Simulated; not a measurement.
α-phase B, relaxed (plane waves) with several semilocal functionals. Each gives its own volume and its own bulk modulus:

```csv
level,V0 (Å³/atom),bulk modulus (GPa),ln V0,ln B0
LDA,6.986,225.9,1.9439,5.4201
r²SCAN-D4,7.165,218.2,1.9692,5.3854
r²SCAN+rVV10,7.207,216.2,1.9751,5.3762
r²SCAN,7.224,214.2,1.9774,5.3669
rVV10,7.264,206.6,1.9829,5.3308
BLYP,7.395,193.2,2.0008,5.2637
```

Task: Fit a straight line to ln B0 against ln V0. What does it predict for PBEsol-D3(BJ), whose volume is 7.034 Å³/atom?

Result: With x = ln V0 and y = ln B0: means 1.97488 and 5.35718; Σ(Δx Δy) = -0.004715, Σ(Δx²) = 0.001735, so the slope is -2.72. At x = 1.9508 the line gives y = 5.35718 + (-2.72) × (1.9508 − 1.97488) = 5.4227, or 226.5 GPa. The run with PBEsol-D3(BJ) gives 224.4 GPa, -0.9 % from the line. The rows used scatter about it by up to 2.3 %, while the largest value lies 17 % above the smallest.

Measured: 224 ± 7 GPa (measured, room temperature, no zero-point or thermal correction; as tabulated in Cherednichenko and Solozhenko (2017), arXiv:1709.01104).

The program's density-functional and Hartree–Fock values are scalar-relativistic unless marked +SOC, with PAW data made under PBE.

The program is a code for electronic structure.
